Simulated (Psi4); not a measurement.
# C4H4O (furan) at B3LYP/6-31G(d) (Cartesian functions)

What is the energy change on altering one bond length of C4H4O (furan) at B3LYP/6-31G* (Cartesian functions)? 

Program for the calculation: Psi4 1.11.

1 further run of the same task is left out (set aside as unsound or not needed).

**Experimental background.**

From NIST CCCBDB, for the gas: dipole moment 0.66 D.

The runs below are set against these values where they give the same quantity.

## 1. Starting point

The species is C4H4O (9 atoms), meant as a singlet with charge 0. As SMILES, `c1ccoc1`. The shape is that of a PBE0-D4/def2-TZVP optimisation.

Bond lengths: C1–C2 1.427 Å, C2–C3 1.353 Å, C3–O4 1.351 Å, C1–C5 1.353 Å, O4–C5 1.351 Å, C1–H6 1.078 Å, C2–H7 1.078 Å, C3–H8 1.077 Å, C5–H9 1.077 Å. Some angles: C1–C2–C3 106.0°, C2–C1–C5 106.0°, C2–C3–O4 110.5°, C3–O4–C5 107.0°, C1–C5–O4 110.5°, C1–C2–H7 127.6°, C3–C2–H7 126.5°, C2–C1–H6 127.6°, C5–C1–H6 126.5°, C2–C3–H8 133.4°.

## 2. Energy and gradient at B3LYP/6-31G(d) (Cartesian functions)

Contents of job.json:

```json
{
  "schema_name": "qcschema_input",
  "schema_version": 1,
  "molecule": {
    "schema_name": "qcschema_molecule",
    "schema_version": 2,
    "symbols": ["C", "C", "C", "O", "C", "H", "H", "H", "H"],
    "geometry": [0.53120201, 1.84701831, -0.15873699, 1.54504008, -0.47016386, -1.09528526, -0.00094486, -2.31453656, -0.23168042, -1.89161585, -1.317895, 1.16482718, -1.54447316, 1.21150342, 1.19222821, 1.25402226, 3.72861862, -0.45523502, 3.20176297, -0.7224423, -2.25406532, -0.01247219, -4.33994502, -0.43595982, -2.91509152, 2.29034806, 2.2417821],
    "molecular_charge": 0,
    "molecular_multiplicity": 1,
    "fix_symmetry": "c1"
  },
  "driver": "gradient",
  "model": {
    "method": "b3lyp",
    "basis": "6-31G*"
  },
  "keywords": {
    "puream": false,
    "e_convergence": 1e-09,
    "d_convergence": 1e-08,
    "scf_type": "pk",
    "dft_radial_points": 99,
    "dft_spherical_points": 590,
    "scf_properties": ["LOWDIN_CHARGES", "DIPOLE", "MULLIKEN_CHARGES"]
  }
}
```

On the command line:

```sh
psi4 --qcschema job.json -n 1 --memory 1600MB
```

stdout (excerpt; [...] marks lines left out):

```text
[...]
  Running in c1 symmetry.
[...]
  Nuclear repulsion =  161.791644032132041
[...]
  Multiplicity = 1
[...]
  Nalpha       = 18
  Nbeta        = 18
[...]
    Number of basis functions: 83
[...]
   @RKS iter   1:  -229.78521424112751   -5.94845e-03   7.95866e-03 DIIS/ADIIS
[...]
   @RKS iter  12:  -230.02008850550811   -1.56319e-12   8.27559e-10 DIIS
[...]
    Orbital Energies [Eh]
    ---------------------
    Doubly Occupied:
       1A    -19.211964     2A    -10.229120     3A    -10.229105
       4A    -10.181200     5A    -10.180765     6A     -1.112065
       7A     -0.795254     8A     -0.742666     9A     -0.595944
      10A     -0.565218    11A     -0.539208    12A     -0.447041
      13A     -0.442997    14A     -0.407051    15A     -0.394474
      16A     -0.366649    17A     -0.274261    18A     -0.224640
[...]
  @RKS Final Energy:  -230.02008850550811
   => Energetics <=
    Nuclear Repulsion Energy =            161.7916440321320408
    One-Electron Energy =                -631.2621098778428177
    Two-Electron Energy =                 265.1651501345180009
    DFT Exchange-Correlation Energy =     -25.7147727943153050
    Empirical Dispersion Energy =           0.0000000000000000
    VV10 Nonlocal Energy =                  0.0000000000000000
    Total Energy =                       -230.0200885055081130
[...]
 Multipole Moments:
 ------------------------------------------------------------------------------------
     Multipole            Electronic (a.u.)      Nuclear  (a.u.)        Total (a.u.)
 ------------------------------------------------------------------------------------
 L = 1.  Multiply by 2.5417464519 to convert [e a0] to [Debye]
 Dipole X            :         -1.2361466            1.4060030            0.1698564
 Dipole Y            :         -0.8463843            0.9627536            0.1163693
 Dipole Z            :          0.7560437           -0.8599652           -0.1039215
 Magnitude           :                                                    0.2306354
[...]
  Mulliken Charges: (a.u.)
   Center  Symbol    Alpha    Beta     Spin     Total
       1     C     3.08830  3.08830  0.00000 -0.17660
       2     C     3.08833  3.08833  0.00000 -0.17666
       3     C     2.96125  2.96125  0.00000  0.07750
       4     O     4.19217  4.19217  0.00000 -0.38435
       5     C     2.96127  2.96127  0.00000  0.07746
       6     H     0.43070  0.43070  0.00000  0.13860
       7     H     0.43071  0.43071  0.00000  0.13858
       8     H     0.42363  0.42363  0.00000  0.15273
       9     H     0.42364  0.42364  0.00000  0.15273
   Total alpha = 18.00000, Total beta = 18.00000, Total charge = -0.00000
[...]
  -Total Gradient:
     Atom            X                  Y                   Z
    ------   -----------------  -----------------  -----------------
       1       -0.004328328491    -0.006411758959     0.002365786927
       2       -0.006743177833    -0.001126121240     0.004426477966
       3       -0.002812665089     0.009720299072     0.002962451282
       4        0.009862624964     0.006680588363    -0.006005626333
       5        0.005029272897    -0.008143575696    -0.004362778858
       6       -0.000957968402    -0.001975535767     0.000455486335
       7       -0.001826105983     0.000047672741     0.001247151226
       8        0.000406642833     0.001705143613    -0.000095530509
       9        0.001366500794    -0.000498725567    -0.000991399142
[...]
```

Wall time 23 s (1 thread of Intel Xeon Platinum 8488C (Sapphire Rapids), shared host); peak memory 0.87 GiB.

## 3. The distorted shape at the same level

Contents of c4h4o.xyz:

```xyz
9
C4H4O
C      0.643772     0.691933    -0.361717
C      1.180272    -0.534267    -0.857317
C      0.362172    -1.510267    -0.400317
O     -0.638328    -0.982867     0.338683
C     -0.454628     0.355633     0.353183
H      1.026272     1.687633    -0.518617
H      2.056972    -0.667767    -1.470517
H      0.356072    -2.582067    -0.508417
H     -1.542600     1.212000     1.186300
```

Contents of calc.py:

```python
import psi4

psi4.set_memory('1600 MB')
psi4.set_num_threads(1)
psi4.core.set_output_file('c4h4o.out', False)

with open('c4h4o.xyz') as f:
    atoms = ''.join(f.readlines()[2:])
mol = psi4.geometry('0 1\n' + atoms + 'symmetry c1\nno_reorient\nno_com')

psi4.set_options(dict(puream=False, e_convergence=1e-09, d_convergence=1e-08, scf_type='pk', dft_radial_points=99, dft_spherical_points=590))

E, wfn = psi4.gradient("b3lyp/6-31G*", molecule=mol, return_wfn=True)
psi4.oeprop(wfn, "DIPOLE", "WIBERG_LOWDIN_INDICES", "LOWDIN_CHARGES")
print('gradient / Eh bohr^-1')
print(E.np.round(6))
print(f'energy = {wfn.energy():.10f} Eh')
```

On the command line:

```sh
python calc.py
```

c4h4o.out (excerpt; [...] marks lines left out):

```text
[...]
  Running in c1 symmetry.
[...]
  Nuclear repulsion =  159.854791440483240
[...]
  Multiplicity = 1
[...]
  Nalpha       = 18
  Nbeta        = 18
[...]
    Number of basis functions: 83
[...]
   @RKS iter   1:  -229.65309506177519   -2.89134e-02   8.52741e-03 DIIS/ADIIS
[...]
   @RKS iter  12:  -229.93871173730648   -1.84173e-11   9.86329e-09 DIIS
[...]
  @RKS Final Energy:  -229.93871173730648
   => Energetics <=
    Nuclear Repulsion Energy =            159.8547914404832397
    One-Electron Energy =                -627.2669525387502745
    Two-Electron Energy =                 263.0761968881187158
    DFT Exchange-Correlation Energy =     -25.6027475271582254
    Empirical Dispersion Energy =           0.0000000000000000
    VV10 Nonlocal Energy =                  0.0000000000000000
    Total Energy =                       -229.9387117373065053
[...]
  -Total Gradient:
     Atom            X                  Y                   Z
    ------   -----------------  -----------------  -----------------
       1       -0.002681068601    -0.015707799801     0.000259658458
       2       -0.004651965276     0.000399864241     0.003159285771
       3       -0.005197324340     0.009559610640     0.004575491303
       4        0.016835532304    -0.002780150316    -0.011766235396
       5        0.064756619789    -0.044523541162    -0.048975717734
       6       -0.000725027975    -0.001531656906     0.000342167763
       7       -0.001855515886    -0.000570398695     0.001203109007
       8        0.000826420911     0.001711035644    -0.000380647186
       9       -0.067308041926     0.053439780380     0.051582834619
[...]
 Multipole Moments:
 ------------------------------------------------------------------------------------
     Multipole            Electronic (a.u.)      Nuclear  (a.u.)        Total (a.u.)
 ------------------------------------------------------------------------------------
 L = 1.  Multiply by 2.5417464519 to convert [e a0] to [Debye]
 Dipole X            :        -13.3147501           13.5675155            0.2527654
 Dipole Y            :         26.8679176          -26.8245584            0.0433592
 Dipole Z            :         11.5458466          -11.7140249           -0.1681783
 Magnitude           :                                                    0.3066827
[...]
```

The script printed:

```text
gradient / Eh bohr^-1
[[-0.002681 -0.015708  0.00026 ]
 [-0.004652  0.0004    0.003159]
 [-0.005197  0.00956   0.004575]
 [ 0.016836 -0.00278  -0.011766]
 [ 0.064757 -0.044524 -0.048976]
 [-0.000725 -0.001532  0.000342]
 [-0.001856 -0.00057   0.001203]
 [ 0.000826  0.001711 -0.000381]
 [-0.067308  0.05344   0.051583]]
energy = -229.9387117373 Eh
```

Wall time 22 s (1 thread of Intel Xeon Platinum 8488C (Sapphire Rapids), shared host); peak memory 0.86 GiB.

## 4. What came out

At B3LYP/6-31G* (Cartesian functions):

| quantity | value |
| --- | --- |
| first shape: total energy | -230.02009 Eh |
| first shape: dipole moment | 0.59 D |
| first shape: HOMO energy | -6.11 eV |
| first shape: LUMO energy | 0.63 eV |
| first shape: HOMO–LUMO gap | 6.74 eV |
| first shape: largest force on an atom | 0.686 eV/Å |
| distorted shape: total energy | -229.93871 Eh |
| distorted shape: dipole moment | 0.78 D |
| distorted shape: HOMO energy | -6.22 eV |
| distorted shape: LUMO energy | -0.56 eV |
| distorted shape: HOMO–LUMO gap | 5.66 eV |
| distorted shape: largest force on an atom | 5.154 eV/Å |
| energy change with the C5–H9 bond stretched from 1.077 to 1.616 Å | 2.214 eV |

In words: With the C5–H9 bond stretched from 1.077 to 1.616 Å the energy rises by 2.21 eV (51 kcal/mol). The first shape isn't relaxed at this level, so the change isn't measured from a minimum. The largest force (first shape) is 0.69 eV/Å: the shape isn't a stationary point for this species at this level. Mulliken charges (first shape) run from -0.38 on O4 to +0.15 on H8; they depend strongly on the basis. The measured dipole moment is 0.66 D (NIST CCCBDB); the computed value is 0.07 D (11 %) too low.
